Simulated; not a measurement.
# CHNO: shape, modes and thermochemistry

The task is to find a stationary geometry of CHNO, check the end point by its vibrations and derive ideal-gas thermochemistry, and look at its orbitals and charge.

Program: an electronic-structure code, Gaussian basis. Level of theory: RKS PBE0-D4/def2-TZVP. These are calculated values, not measurements.

Plan: relaxation at PBE0-D4/def2-TZVP; harmonic vibrations at the same level; a single point in def2-TZVPP for the fields.

## 1. Starting geometry

4 atoms, charge 0, spin multiplicity 1.

Atoms are counted from 1 here; the program's logs count them from 0.

Bond lengths: N1–C2 1.191 Å, N1–H4 0.993 Å, C2–O3 1.154 Å. Angles: C2–N1–H4 136.6°, N1–C2–O3 169.4°.

Coordinates:

```
N     0.5064   -0.3499   -0.3509
C    -0.4622    0.1859    0.0878
O    -1.4978    0.6291    0.3387
H     1.4536   -0.4651   -0.0757
```

The start is a GFN2-xTB geometry.

## 2. Optimising with PBE0-D4/def2-TZVP

The input, in.yaml:

```yaml
crystal:
  periodic: [false, false, false]
  atoms:
    - {symbol: N, position_ang: [0.506400, -0.349940, -0.350870]}
    - {symbol: C, position_ang: [-0.462240, 0.185920, 0.087820]}
    - {symbol: O, position_ang: [-1.497790, 0.629130, 0.338710]}
    - {symbol: H, position_ang: [1.453630, -0.465110, -0.075660]}
basis:
  gaussian: {orbitals: def2-TZVP}
hamiltonian: {xc: pbe0, dispersion: d4}
relax: {f_tol: 0.005, max_steps: 150}
```

Command:

```console
> dft run in.yaml --threads 2 --pin off --events-out ev --progress --plain --max-ram 32768MiB --backend cpu
```

The runs that follow: Harmonic vibrations; Orbitals, density and potential.

**Question.** What will the summary of the whole plan be? Wanted: point group; shift from the start; total energy; dispersion term; dipole moment; lowest, highest wavenumber; zero-point energy; HOMO, LUMO.

As calculated:

| quantity | value |
| --- | --- |
| point group | Cs |
| steps | 8 |
| shift from the start (rms) | 0.073 Å |
| total energy | -4586.9928 eV |
| dispersion term | -32 meV |
| dipole moment | 2.16 D |
| lowest, highest wavenumber | 573, 3713 cm⁻¹ |
| zero-point energy | 56.5 kJ/mol |
| entropy at 298.15 K | 238.3 J/(mol K) |
| HOMO, LUMO | -8.84, 0.20 eV |

What this shows: The atoms moved 0.07 Å (rms) from the start; the bond that changed most is N1–C2, from 1.191 to 1.208 Å. All wavenumbers are real, so the end point is a minimum. The stiffest mode, 3713 cm⁻¹, is an N–H stretch. Harmonic hybrid wavenumbers usually lie a few per cent above measured fundamentals. The largest Mulliken charge, -0.37 e, sits on N1. The HOMO lies mostly on N1 52 %; O3 34 % and the LUMO on C2 40 %; H4 24 %.

**Sources of the measured values.**

Double ionization of gaseous HNCO, studied in an effusive jet by photoelectron–photoelectron coincidence at a photon energy of 40.8 eV, sets in at 32.2 ± 0.2 eV and peaks at 32.8 ± 0.3 eV [1]. The peak is reported as the vertical energy, and is therefore the figure to set beside a calculation at the neutral geometry. With the help of a calculation, the band is assigned to the ³A″ ground state of HNCO²⁺, formed by removing one electron each from the 2a″ and 9a′ orbitals [1]. The vertical triple ionization energy is 65 ± 1 eV, derived from spectral onsets in multi-electron coincidence measurements involving C 1s hole and core–valence states [1].

Infrared bands of the monomer isolated in solid argon at 10 K lie at 3511.5 cm⁻¹ (N–H stretch, in a region containing a Fermi resonance doublet), 770.0 cm⁻¹ (HNC bend) and 573.5 cm⁻¹ (NCO bend) [4]. The antisymmetric NCO stretch is at 2259.0 cm⁻¹ [3][4]. For the N–H stretch, anharmonicity places the observed fundamental well below the harmonic frequency, and the argon matrix lowers it by roughly a further 30 cm⁻¹ from the gas-phase position.

A pure HNCO multilayer on gold at 17 K, examined by reflection–absorption infrared spectroscopy, absorbs at 2240 cm⁻¹ (N=C=O asymmetric stretch) and at 3231, 3362 and 3554 cm⁻¹, all three assigned to N–H stretching [2]. These bands belong to the molecular solid and not to the free molecule; hydrogen bonding probably accounts for the two lower N–H positions. The 3554 cm⁻¹ band lies above that of the argon-isolated monomer, which is unusual for a hydrogen-bonded N–H stretch and makes its assignment doubtful.

Sources

[1] "Double and triple ionization of isocyanic acid" (2019, arXiv:1908.11441)
[2] "Hydrogenation at low temperatures does not always lead to saturation: the case of HNCO" (2015, arXiv:1502.03282)
[3] "Structure and IR Spectroscopic Properties of HNCO Complexes with SO2 Isolated in Solid Argon" (2021, doi:10.3390/molecules26216441)
[4] "Experimental FTIR-MI and Theoretical Studies of Isocyanic Acid Aggregates" (2023, doi:10.3390/molecules28031430)

“Experimental FTIR-MI and Theoretical Studies of Isocyanic Acid Aggregates”, 2023, pmc:9921473 reports, for molecules in a matrix of CHNO at 10 K: vibrational band 573.5 cm⁻¹; vibrational band 770 cm⁻¹; vibrational band 2259 cm⁻¹.

From NIST CCCBDB Release 22 (SRD 101), experimental dipoles, for the gas of CHNO: dipole moment 1.613 D.

From CRC Handbook of Chemistry and Physics, for the gas of CHNO at 298.15 K: entropy 238 J/mol/K.

Wall time of the runs with 4 atoms in the input: PBE0-D4/def2-TZVPP single point, 1.1 s; PBE0-D4/def2-TZVP relaxation, 13 s; PBE0-D4/def2-TZVP vibrational analysis, 16 s. They ran on 2 threads (processor not recorded). The times give a sense of scale, and aren't a controlled comparison. The program was a development build.
